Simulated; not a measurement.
For A-type hexagonal La₂O₃, PBEsol+SOC (plane waves, PAW) gives:

```
Property                                                    Result
---------------------------------------------------------  -------
equilibrium lattice constant a                             3.906 Å
c axis length                                              6.040 Å
band gap at the measured cell (atoms relaxed with PBEsol)  3.73 eV
```

Problem. What does HSE06 (PAW) give for the same quantities?

Solution. 
- lattice constant a: 3.919 Å (increases by 0.3 %)
- lattice parameter c: 6.138 Å (goes up by 1.6 %)
- band gap at the measured cell (atoms relaxed with PBEsol): 5.26 eV (goes up by 1.53 eV)

For comparison: lattice constant a 3.934 Å (measured, 300 K, no zero-point or thermal correction, our sources range from 3.934 to 3.940; as tabulated in Santana et al. (2016), arXiv:1608.06321); lattice parameter c 6.13 Å (measured, temperature not stated, no zero-point or thermal correction; as tabulated in Rustad et al. (2011), arXiv:1107.4261).

Changes are worked out from the printed values.

Unless a cell is named, each level is at its own relaxed cell (PBEsol+SOC 15.96, HSE06 16.33 Å³/atom).

Levels without +SOC have no spin–orbit coupling; where heavier elements are present it shifts gaps, mostly down, and can invert bands. Density-functional gaps are differences of (generalised) Kohn–Sham levels.

The program's density-functional and Hartree–Fock values are scalar-relativistic unless marked +SOC, with PAW data made under PBE.
